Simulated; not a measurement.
Data sheet: Pd (DFT)

Pd:
```
Pd
1.0
    0.00000     1.94823     1.94823
    1.94823     0.00000     1.94823
    1.94823     1.94823     0.00000
Pd
1
Direct
  0.00000   0.00000   0.00000
```

Space group Fm-3m (No. 225), fcc (Cu type); conventional cell a = 3.8965 Å, b = 3.8965 Å, c = 3.8965 Å, α = 90.00°, β = 90.00°, γ = 90.00°.

Method: r²SCAN+D4 (plane waves, PAW). Geometry: relaxed at this level of theory. Other levels are named where they apply.

**Cell and energy**

```json
{
 "volume_per_atom": "14.79 Å³",
 "density": "11.95 g/cm³"
}
```

**Electronic structure**

```json
{
  "electronic_character": "metallic (no gap)",
  "Density of states at the Fermi level": "2.2 states/eV per atom (mean over ±0.08 eV)"
}
```

**Mechanics**

```json
{
 "Bulk modulus (Birch–Murnaghan fit)": "192 GPa",
 "Pressure derivative B′": "5.5",
 "Elastic constants (relaxed ions, GPa)": "C11 = 226, C12 = 175, C44 = 76.9",
 "mechanical_stability": "stable (all eigenvalues of C positive)",
 "hill_bulk_and_shear_moduli": "192 and 49.4 GPa",
 "Young's modulus": "136 GPa",
 "Poisson's ratio": "0.38",
 "debye_temperature_from_the_elastic_constants": "278 K"
}
```

Measured values beside these (the calculation is for a static lattice, so differences also hold thermal and zero-point effects unless the basis says static lattice):

| quantity | measured | r²SCAN+D4 | basis and source |
|---|---|---|---|
| a (Å) | 3.876 | 3.896 | static lattice; 0 K; static lattice: zero-point anharmonic expansion removed; as given in Daniel Mejia-Rodriguez, S. B. Trickey, Physical review. B. (2018), arXiv:1807.09216 |
| B₀ (GPa) | 195 | 192 | static lattice; 0 K; zero-point energy and finite temperature contributions removed; as given in Vázquez-Parga, Fernández-Martínez, Viñes, J. Chem. Theory Comput. (2023), doi:10.1021/acs.jctc.3c00612 |
| C11 (GPa) | 234 | 226 | 0 K or low temperature; 0 K; extrapolated to 0 K; zero-point effects included; as given in Cristiano Malica, Andrea Dal Corso, Journal of Physics Condensed Matter (2021), arXiv:2109.00459 |
| C12 (GPa) | 176 | 175 | 0 K or low temperature; 0 K; extrapolated to 0 K; zero-point effects included; as given in Cristiano Malica, Andrea Dal Corso, Journal of Physics Condensed Matter (2021), arXiv:2109.00459 |
| C44 (GPa) | 71.2 | 76.9 | 0 K or low temperature; 0 K; extrapolated to 0 K; zero-point effects included; as given in Cristiano Malica, Andrea Dal Corso, Journal of Physics Condensed Matter (2021), arXiv:2109.00459 |

The r²SCAN+D4 relaxation kept the symmetry of its start. No spin polarisation was allowed. The pairwise dispersion correction was not fitted to metals. As this level gives no gap, shear constants depend on the k-mesh and smearing (Fermi–Dirac, 0.1 eV here). On the denser mesh and wider smearing of the elastic run this cell carries a stress of 0.4 GPa. Spin–orbit coupling is left out wherever it is not named.

Potentials: the later of the program's two PAW sets.
